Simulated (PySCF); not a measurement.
**Computed and published core binding energies of `O=C=S`**

What was measured (core binding energies): C 1s of C2 295.20 eV [1]; O 1s of O1 540.30 eV [1]; S 1s of S3 2478.70 eV [4]; S 1s of S3 2478.70 eV [1]; S 1s of S3 2478.70 eV [6]. Sources and the comparison follow the method.

Compound: COS.
Bonds: O1–C2 (double), C2–S3 (double).

The calculation used delta-SCF UKS SCAN, pcX-2 on the ionised atom, pcseg-1 elsewhere, spin-free X2C in PySCF 2.14.0. Vertical ΔSCF values, vacuum level as zero.

```csv
atom,environment,level,this calculation (eV),reference (eV),difference (eV),source
C2,central carbon of cumulated double bonds,C 1s,295.35,295.20,+0.15,[1]
C2,central carbon of cumulated double bonds,C 1s,295.35,295.37,-0.02,[2]
C2,central carbon of cumulated double bonds,C 1s,295.35,296.72,-1.37,[3]
O1,oxygen bonded to C,O 1s,540.28,540.25,+0.03,[2]
O1,oxygen bonded to C,O 1s,540.28,540.30,-0.02,[1]
O1,oxygen bonded to C,O 1s,540.28,542.18,-1.90,[3]
S3,sulfur bonded to C,S 1s,2478.71,2472.09,+6.62,[2]
S3,sulfur bonded to C,S 1s,2478.71,2474.28,+4.43,[3]
S3,sulfur bonded to C,S 1s,2478.71,2478.70,+0.01,[4]
S3,sulfur bonded to C,S 1s,2478.71,2478.70,+0.01,[1]
S3,sulfur bonded to C,S 1s,2478.71,2478.70,+0.01,[5]
S3,sulfur bonded to C,S 1s,2478.71,2478.70,+0.01,[6]
```

[1] measured, gas; Reference energies for non-relativistic core ionization potentials, arXiv:2604.05920
[2] computed, CVS-FCI/ACVTZ, gas; Reference energies for non-relativistic core ionization potentials, arXiv:2604.05920 Note: vertical, non-relativistic; basis ACVTZ (aug-cc-pCVXZ family as the paper defines it).
[3] computed, CVS-FCI/ACVDZ, gas; Reference energies for non-relativistic core ionization potentials, arXiv:2604.05920 Note: vertical, non-relativistic; basis ACVDZ (aug-cc-pCVXZ family as the paper defines it).
[4] measured, gas; Cunha, Hait, Kang, Mao, Head-Gordon, J. Phys. Chem. Lett. 2022, 13, 3438 (arXiv:2111.08405)
[5] computed, SFX2C-1e-ΔCCSD(T)/cc-pCVTZ-unc* + high-level relativistic corrections, gas; Zheng, Zhang, Jin, Southworth, Cheng, Phys. Chem. Chem. Phys. 2022, 24, 13587
[6] measured, gas; Zheng, Zhang, Jin, Southworth, Cheng, Phys. Chem. Chem. Phys. 2022, 24, 13587

Problem. How well does this level of theory reproduce the measurements here?

Solution. Over the 3 different measured values (3 distinct lines) the mean signed difference is +0.05 eV, the mean unsigned one 0.06 eV and the largest 0.15 eV; the computed references in the table aren't counted. The calculation is vertical and has no vibrational structure, and measured positions depend on the energy calibration.

Not every level is listed. Geometry: GFN2-xTB; no solvent, vibrations or thermal averaging.

The PySCF run behind this (3 atoms in its input) took 5.9 s (wall time) on one thread (processor not recorded).
